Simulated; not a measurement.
With plane-wave PAW r²SCAN+D4, K in the bcc (W type) structure (Im-3m) relaxes to a = 5.325 Å.

Electronic character: metallic (no gap).

Measured, for comparison: a (Å) 5.212 [static lattice; 0 K; as given in Gábor I. Csonka, John P. Perdew, Adrienn Ruzsinszky et al., Physical Review B (2009), arXiv:0903.4037] against 5.325. The calculation is for a static lattice.

The cell was relaxed with r²SCAN+D4 under the symmetry of its start. The pairwise dispersion correction was not fitted to metals.

Potentials: the later of the program's two PAW sets.
